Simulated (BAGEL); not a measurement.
# HF/def2-SVP (density fitting with cc-pvqz-jkfit) run of C3H7Cl (2-chloropropane)

Aim: the vertical singlet–triplet gap of C3H7Cl (2-chloropropane) at HF/def2-SVP (density fitting with cc-pvqz-jkfit), from 2 runs. 

The results are computed with BAGEL 1.2.2.

**What was measured.**

From NIST CCCBDB, for the gas: dipole moment 2.17 D.

The results are compared with them further down.

**1. The molecule**

C3H7Cl: 11 atoms, total charge 0, spin state singlet. SMILES: `CC(C)Cl`. The shape is that of a PBE0-D4/def2-TZVP optimisation.

Bond lengths: C1–C2 1.510 Å, C2–C3 1.510 Å, C2–Cl4 1.804 Å, C1–H5 1.090 Å, C1–H6 1.092 Å, C1–H7 1.094 Å, C2–H8 1.091 Å, C3–H9 1.094 Å, C3–H10 1.092 Å, C3–H11 1.090 Å. Some angles: C1–C2–C3 113.3°, C1–C2–Cl4 109.2°, C3–C2–Cl4 109.2°, C1–C2–H8 110.2°, C3–C2–H8 110.2°, Cl4–C2–H8 104.2°, C2–C1–H5 111.3°, C2–C1–H6 110.6°, C2–C1–H7 109.6°, C2–C3–H9 109.6°.

**2. A single-point energy at HF/def2-SVP (density fitting with cc-pvqz-jkfit)**

The input, hf.json:

```json
{ "bagel" : [

{
  "title" : "molecule",
  "basis" : "svp",
  "df_basis" : "cc-pvqz-jkfit",
  "angstrom" : true,
  "geometry" : [
    { "atom" : "C", "xyz" : [      -0.494030,       0.970550,      -0.693980 ] },
    { "atom" : "C", "xyz" : [      -0.015960,      -0.424850,      -0.369000 ] },
    { "atom" : "C", "xyz" : [       0.644880,      -0.530530,       0.985040 ] },
    { "atom" : "Cl", "xyz" : [      -1.413890,      -1.562940,      -0.438200 ] },
    { "atom" : "H", "xyz" : [      -0.973170,       1.006920,      -1.672700 ] },
    { "atom" : "H", "xyz" : [      -1.210260,       1.315480,       0.054760 ] },
    { "atom" : "H", "xyz" : [       0.357330,       1.657460,      -0.698590 ] },
    { "atom" : "H", "xyz" : [       0.660070,      -0.782640,      -1.147440 ] },
    { "atom" : "H", "xyz" : [       1.520850,       0.123950,       1.017020 ] },
    { "atom" : "H", "xyz" : [      -0.044130,      -0.221820,       1.774050 ] },
    { "atom" : "H", "xyz" : [       0.968310,      -1.551590,       1.189050 ] }
  ]
},

{
  "title" : "hf"
},

{
  "title" : "print",
  "file" : "orbitals.molden",
  "orbitals" : true
}

]}
```

Run with:

```bash
$ BAGEL_NUM_THREADS=1 BAGEL hf.json > hf.out
```

What it wrote:

```text
* using 1 threads per process

  ===============================================================
  ===============================================================

  *** Geometry ***

  { "atom" : "C", "xyz" : [     -0.933581,      1.834074,     -1.311432 ] },
  { "atom" : "C", "xyz" : [     -0.030160,     -0.802850,     -0.697309 ] },
  { "atom" : "C", "xyz" : [      1.218647,     -1.002556,      1.861456 ] },
  { "atom" : "Cl", "xyz" : [     -2.671865,     -2.953529,     -0.828078 ] },
  { "atom" : "H", "xyz" : [     -1.839025,      1.902803,     -3.160945 ] },
  { "atom" : "H", "xyz" : [     -2.287060,      2.485897,      0.103481 ] },
  { "atom" : "H", "xyz" : [      0.675256,      3.132145,     -1.320144 ] },
  { "atom" : "H", "xyz" : [      1.247352,     -1.478975,     -2.168347 ] },
  { "atom" : "H", "xyz" : [      2.873990,      0.234232,      1.921889 ] },
  { "atom" : "H", "xyz" : [     -0.083394,     -0.419179,      3.352469 ] },
  { "atom" : "H", "xyz" : [      1.829841,     -2.932080,      2.246979 ] },

  Number of auxiliary basis functions:      823

  Since a DF basis is specified, we compute 2- and 3-index integrals:
    o Being stored without compression. Storage requirement is 0.059 GB

  Number of basis functions:       95
  Number of electrons      :       42

    * METHOD: MOLECULE                             0.79

  *** RHF ***

  === Nuclear Repulsion ===
   166.6898408996

      * DIIS with orbital gradients will be used.

  === RHF iteration (svp) ===
      0       -576.83401923          0.01284734           0.18
      1       -576.94188719          0.00493395           0.17
      2       -576.95519895          0.00129668           0.17
      3       -576.95641104          0.00026987           0.17
      4       -576.95646217          0.00006528           0.17
      5       -576.95646541          0.00001232           0.18
      6       -576.95646562          0.00000392           0.18
      7       -576.95646564          0.00000097           0.17
      8       -576.95646564          0.00000024           0.17
      9       -576.95646564          0.00000007           0.17
     10       -576.95646564          0.00000002           0.18
     11       -576.95646564          0.00000001           0.18
    * SCF iteration converged.

    * Permanent dipole moment:
           (   -0.675824,    -0.582256,    -0.062105) a.u.

    * METHOD: HF                                   2.44

    * METHOD: PRINT                                0.02

  ===============================================================
```

Run time: 3.6 s. Hardware: 1 thread of Arm Neoverse V2, shared host; peak memory 0.19 GiB.

**3. The triplet at the same level**

The input, calc.json:

```json
{ "bagel" : [

{
  "title" : "molecule",
  "basis" : "svp",
  "df_basis" : "cc-pvqz-jkfit",
  "angstrom" : true,
  "geometry" : [
    { "atom" : "C", "xyz" : [   -0.494030,    0.970550,   -0.693980 ] },
    { "atom" : "C", "xyz" : [   -0.015960,   -0.424850,   -0.369000 ] },
    { "atom" : "C", "xyz" : [    0.644880,   -0.530530,    0.985040 ] },
    { "atom" : "Cl", "xyz" : [   -1.413890,   -1.562940,   -0.438200 ] },
    { "atom" : "H", "xyz" : [   -0.973170,    1.006920,   -1.672700 ] },
    { "atom" : "H", "xyz" : [   -1.210260,    1.315480,    0.054760 ] },
    { "atom" : "H", "xyz" : [    0.357330,    1.657460,   -0.698590 ] },
    { "atom" : "H", "xyz" : [    0.660070,   -0.782640,   -1.147440 ] },
    { "atom" : "H", "xyz" : [    1.520850,    0.123950,    1.017020 ] },
    { "atom" : "H", "xyz" : [   -0.044130,   -0.221820,    1.774050 ] },
    { "atom" : "H", "xyz" : [    0.968310,   -1.551590,    1.189050 ] }
  ]
},
{ "title" : "uhf", "nopen" : 2 },
{ "title" : "print", "file" : "orbitals.molden", "orbitals" : true }

]}
```

Run with:

```bash
$ BAGEL_NUM_THREADS=1 BAGEL calc.json > calc.out
```

What it wrote:

```text
* using 1 threads per process

  ===============================================================
  ===============================================================

  *** Geometry ***

  { "atom" : "C", "xyz" : [     -0.933581,      1.834074,     -1.311432 ] },
  { "atom" : "C", "xyz" : [     -0.030160,     -0.802850,     -0.697309 ] },
  { "atom" : "C", "xyz" : [      1.218647,     -1.002556,      1.861456 ] },
  { "atom" : "Cl", "xyz" : [     -2.671865,     -2.953529,     -0.828078 ] },
  { "atom" : "H", "xyz" : [     -1.839025,      1.902803,     -3.160945 ] },
  { "atom" : "H", "xyz" : [     -2.287060,      2.485897,      0.103481 ] },
  { "atom" : "H", "xyz" : [      0.675256,      3.132145,     -1.320144 ] },
  { "atom" : "H", "xyz" : [      1.247352,     -1.478975,     -2.168347 ] },
  { "atom" : "H", "xyz" : [      2.873990,      0.234232,      1.921889 ] },
  { "atom" : "H", "xyz" : [     -0.083394,     -0.419179,      3.352469 ] },
  { "atom" : "H", "xyz" : [      1.829841,     -2.932080,      2.246979 ] },

  Number of auxiliary basis functions:      823

  Since a DF basis is specified, we compute 2- and 3-index integrals:
    o Being stored without compression. Storage requirement is 0.059 GB

  Number of basis functions:       95
  Number of electrons      :       42

    * METHOD: MOLECULE                             0.77

  *** Open-shell HF ***

  === Nuclear Repulsion ===
   166.6898408996

      * DIIS with orbital gradients will be used.

  === UHF iteration (svp) ===
      0       -576.51003819          0.02637824           0.35
      1       -576.64220200          0.01198776           0.35
      2       -576.67392767          0.00694992           0.36
      3       -576.68535658          0.00201584           0.36
      4       -576.69293252          0.00110144           0.35
      5       -576.69508938          0.00049342           0.36
      6       -576.69569662          0.00013405           0.37
      7       -576.69575537          0.00008464           0.35
      8       -576.69578930          0.00004883           0.36
      9       -576.69579954          0.00003136           0.35
     10       -576.69580264          0.00002275           0.36
     11       -576.69580461          0.00001630           0.37
     12       -576.69580598          0.00000931           0.35
     13       -576.69580638          0.00000452           0.35
     14       -576.69580647          0.00000253           0.36
     15       -576.69580648          0.00000118           0.36
     16       -576.69580649          0.00000066           0.35
     17       -576.69580649          0.00000048           0.35
     18       -576.69580649          0.00000028           0.36
     19       -576.69580649          0.00000016           0.35
     20       -576.69580649          0.00000012           0.36
     21       -576.69580649          0.00000009           0.37
     22       -576.69580649          0.00000004           0.36
     23       -576.69580649          0.00000002           0.36
     24       -576.69580649          0.00000001           0.37
     25       -576.69580649          0.00000001           0.36
     26       -576.69580649          0.00000001           0.35
    * SCF iteration converged.

    * S^2 (UHF) is 2.0153

    * Permanent dipole moment:
           (    0.079460,     0.127781,     0.060333) a.u.

    * METHOD: UHF                                  9.97

    * METHOD: PRINT                                0.02

  ===============================================================
```

It took 11 s on 1 thread of Arm Neoverse V2, shared host; peak memory 0.19 GiB.

**4. What came out**

At HF/def2-SVP (density fitting with cc-pvqz-jkfit):

| quantity | value |
| --- | --- |
| singlet: total energy | -576.95647 Eh |
| singlet: dipole moment | 2.27 D |
| singlet: HOMO energy | -11.48 eV |
| singlet: LUMO energy | 4.57 eV |
| singlet: HOMO–LUMO gap | 16.05 eV |
| triplet: total energy | -576.69581 Eh |
| triplet: dipole moment | 0.41 D |
| triplet: ⟨S²⟩ | 2.015 |
| vertical energy of the triplet above the singlet | 7.093 eV |

At this shape the triplet lies 7.09 eV (164 kcal/mol) above the singlet. At HF/def2-SVP: Experiment gives 2.17 D for the dipole moment (NIST CCCBDB), so the computed value is 0.10 D (5 %) too high.
